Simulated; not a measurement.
CoPt: computed property card

CoPt:
```cif
data_CoPt
_chemical_formula_sum 'Co1 Pt1'
_space_group_name_H-M_alt 'P 1'
_space_group_IT_number 1
_cell_length_a 2.69331
_cell_length_b 2.69331
_cell_length_c 3.72660
_cell_angle_alpha 90.000
_cell_angle_beta 90.000
_cell_angle_gamma 90.000
loop_
_space_group_symop_operation_xyz
  'x, y, z'
loop_
_atom_site_label
_atom_site_type_symbol
_atom_site_fract_x
_atom_site_fract_y
_atom_site_fract_z
_atom_site_occupancy
Co1 Co 0.00000 0.00000 0.00000 1
Pt1 Pt 0.50000 0.50000 0.50000 1
```
The run is spin-polarised; directions of the spins, atom by atom: ↑ ↑.

Space group P4/mmm (No. 123), L1₀ or tetragonal B2; conventional cell a = b = 2.6933 Å, c = 3.7266 Å, α = β = γ = 90.00°.

Method: the unnamed program at the PBE level (PAW). Structure relaxed to zero pressure with the same functional. Other levels are named where they apply.

**Cell and energy**

| Property | Result |
|---|---|
| Volume per atom | 13.52 Å³ |
| Density | 15.60 g/cm³ |
| Formation energy from the elements (no fitted shifts) | -0.088 eV/atom |

**Electronic structure**

| Quantity | Result |
|---|---|
| Electronic character | metallic (no gap) |
| Density of states at the Fermi level | 0.96 states/eV per atom (mean over ±0.08 eV) |

**Magnetism**

| Item | Value |
|---|---|
| Magnetic order | ferromagnetic |
| Net moment | 1.13 μB per atom |

**Mechanics**

| Item | Result |
|---|---|
| Bulk modulus (Birch–Murnaghan fit) | 217 GPa |
| Pressure derivative B′ | 5.2 |

Measured values beside these (the calculation is for a static lattice, so differences also hold thermal and zero-point effects unless the basis says static lattice):

| quantity | measured | PBE | basis and source |
|---|---|---|---|
| c (Å) | 3.707 | 3.727 | temperature not stated; as given in S Karoui, H Amara, B Legrand et al., Journal of Physics Condensed Matter (2013), arXiv:1204.5845 |

Symmetry was held in the PBE relaxation. Spin order of the final state: ferromagnetic, chosen from 5 collinear starts compared on coarse meshes (ties went to the first, and starts can fall back to one state), not a proven ground state. Textbook magnetic order: ferromagnetic. Axis ratios of metals converge slowly with the k-mesh, so a and c are less sure than the volume. The references are the lowest solids computed at this level, not always the standard phases. Spin–orbit coupling is left out wherever it is not named.

Potentials: the earlier of the program's two PAW sets.
